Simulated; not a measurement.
**Data sheet: CuCl2 (DFT)**

CuCl₂:
```xyz
3
Lattice="4.0742 1.6427 0.0000 -4.0742 1.6427 0.0000 -2.9435 0.0000 6.0444" Properties=species:S:1:pos:R:3 pbc="T T T"
Cu     0.0000     0.0000     0.0000
Cl    -2.1881     1.6427     4.6762
Cl    -0.7554     1.6427     1.3682
```

Space group C2/m (No. 12); conventional cell a = 8.148 Å, b = 3.285 Å, c = 6.723 Å, α = 90.00°, β = 115.97°, γ = 90.00°.

Method: PBE (plane waves, PAW). Structure relaxed to zero pressure with the same functional. Other levels are named where they apply.

**Cell and energy**

```
Item                                                           Value
-----------------------------------------------------  -------------
Volume per atom                                             26.97 Å³
Density                                                   2.76 g/cm³
Formation energy from the elements (no fitted shifts)  -0.49 eV/atom
```

**Electronic structure**

```
Property                                                                   Result
------------------------------------  -------------------------------------------
Electronic character                                            metallic (no gap)
Density of states at the Fermi level  1.1 states/eV per atom (mean over ±0.08 eV)
```

**Mechanics**

```
Property                              Value
----------------------------------  -------
Bulk modulus (Birch–Murnaghan fit)  23 kbar
Pressure derivative B′                 12.3
```

Measured values beside these (the calculation is for a static lattice, so differences also hold thermal and zero-point effects unless the basis says static lattice):

| quantity | measured | PBE | basis and source |
|---|---|---|---|
| ΔH_f (eV/atom) | -0.71 | -0.49 | room temperature; 298 K; as given in Amanda Wang, Ryan Kingsbury, Matthew McDermott et al., Scientific Reports (2021), doi:10.1038/s41598-021-94550-5 |

The workflow started from an entry of the Crystallography Open Database (COD). Its standing as an ambient phase is unchecked. Symmetry was held in the PBE relaxation; whether a distortion lowers the energy is not shown. The run is not spin-polarised. The volume lies over 15 % above that of the usual cell of this phase: another minimum, or an error of the functional. A crystal of weakly bound chains computed without a dispersion correction: the cell and the soft elastic constants depend strongly on that. Without spin polarisation and U, an open-shell compound can come out a false metal. The references are the lowest solids computed at this level, not always the standard phases (solids in place of the gases).

Potentials: the later of the program's two PAW sets.
